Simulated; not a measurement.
System: rock-salt CaTe. Method: PBEsol (PAW).

Run with plane-wave cutoff 520 eV, 10×10×10 k mesh, Fermi–Dirac smearing 0.01 eV, scalar-relativistic PAW data made under PBE.

The volume scan:

| V (Å³/atom) | E − E_lowest (meV/atom) | P (GPa) |
|---|---|---|
| 29.272 | 15.78 | 2.851 |
| 29.895 | 6.78 | 1.802 |
| 30.518 | 1.64 | 0.856 |
| 31.141 | 0.00 | 0.002 |
| 31.763 | 1.52 | -0.769 |
| 32.386 | 5.89 | -1.466 |
| 33.009 | 12.83 | -2.096 |

### Question
Estimate the bulk modulus from the pressures at 30.518 and 31.763 Å³/atom, and compare it with a fit to all energies.

### Answer
B = −V dP/dV. Between V = 30.518 and 31.763 Å³/atom, dP/dV = (-0.769 − (0.856))/(31.763 − 30.518) = -1.31 GPa per Å³/atom; at the midpoint 31.141 Å³/atom this gives B ≈ 40.6 GPa. The third-order Birch–Murnaghan fit gives V0 = 31.142 Å³/atom, B0 = 40.6 GPa, B′ = 4.1, which lies within 1 % of that estimate.

Measured, for comparison: bulk modulus 41.8 GPa (temperature not stated, not corrected to a static lattice; as tabulated in Roshan et al. (2021), arXiv:2110.13857); equilibrium volume per atom 31.98 Å³/atom (room temperature, not corrected to a static lattice; as tabulated in Lucero et al. (2012), arXiv:1111.4515). Computed (rounded) less measured: bulk modulus -3 %, equilibrium volume per atom -2.6 %.

Spin–orbit coupling is not included.

The computed numbers hold no vibrational or temperature effects.

It cost very roughly 40 core-seconds of CPU time.
